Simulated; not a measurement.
According to plane-wave PAW PBE, Ga2Se3 in the monoclinic phase (Cc; Pearson symbol mS20) relaxes to a = 6.805 Å, b = 11.983 Å, c = 6.767 Å, β = 108.6°. Ga on 4a has 4 nearest neighbours from 2.38 Å (tetrahedral); Ga on 4a has 4 nearest neighbours from 2.37 Å (tetrahedral); Se on 4a has 3 nearest neighbours from 2.49 Å (trigonal pyramidal); Se on 4a has 2 nearest neighbours from 2.37 Å (bent). Its formation energy from the elements is -0.59 eV/atom, with no fitted shifts.

The Kohn–Sham gap is 1.04 eV (direct). The valence maximum lies at Γ and the conduction minimum at Γ.

Measured, for comparison: gap (eV) 2.05 [compiled measured gap; temperature not stated; as given in Manish Kothakonda, Aaron D. Kaplan, Eric B. Isaacs et al., ACS Materials Au (2022), arXiv:2208.02841] against 1.04 (no spin–orbit coupling). The calculation is for a static lattice.

The first step of the workflow began from a Materials Project structure, measured or hypothetical; the Crystallography Open Database files this formula in space group No. 9, but the cells were not matched. Whether it is the stable phase at ambient conditions was not checked. The cell was relaxed with PBE under the symmetry of its start; its stability against distortions is not shown here. The references are the lowest solids computed at this level, not always the standard phases. Spin–orbit coupling is left out wherever it is not named.

Potentials: the earlier of the program's two PAW sets.
